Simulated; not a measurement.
In DFT-LDA with PAW potentials, HfS$_{2}$ in the CdI2 type structure (P-3m1) relaxes to a = 3.557 Å, c = 5.680 Å. Hf has 6 nearest neighbours from 2.51 Å (octahedral); S has 3 nearest neighbours from 2.51 Å (trigonal pyramidal). Against the elements it lies at -1.61 eV/atom, with no fitted shifts.

The Kohn–Sham gap is 0.58 eV (indirect). The valence maximum lies on the Γ–M line, 6 % of the way from Γ and the conduction minimum at L (3 equivalent valleys). The screened hybrid HSE06 puts the gap at 1.52 eV. Gap from LDA with spin–orbit coupling: 0.56 eV. The electron mass is 0.23, 0.67, 2.5 mₑ (principal values).

An equation-of-state fit gives a bulk modulus of 31.4 GPa. The relaxed-ion elastic constants in GPa are C11 = 151, C12 = 27.5, C13 = 7.4, C14 = -2.8, C33 = 44.9, C44 = 12.6. The elastic constants imply a Debye temperature near 257 K. Perturbation theory gives ε∞ = 12.2 (xx = yy), 6.76 (zz). Born charges are Hf +5.32, S -2.66 e. Bader charges are Hf +2.00, S -1.00 e.

Measured, for comparison: gap (eV) 1.80 [fundamental, indirect; temperature not stated; as given in Miłosz Rybak, Tomasz Woźniak, Magdalena Birowska et al., Nanomaterials (2022), arXiv:2210.12074] against 0.58 (0.56 with spin–orbit coupling); HSE06 1.52; a (Å) 3.635 [temperature not stated; as given in Torbjörn Björkman, The Journal of Chemical Physics (2014), arXiv:1406.2436] against 3.557; c (Å) 5.830 [temperature not stated; as given in Torbjörn Björkman, The Journal of Chemical Physics (2014), arXiv:1406.2436] against 5.680. The calculation is for a static lattice.

The LDA relaxation kept the symmetry of its start. No spin polarisation was allowed. A crystal of weakly bound layers computed without a dispersion correction: the cell and the soft elastic constants depend strongly on that. The references are the lowest solids computed at this level, not always the standard phases. Spin–orbit coupling is left out wherever it is not named.

Potentials: the later of the program's two PAW sets.
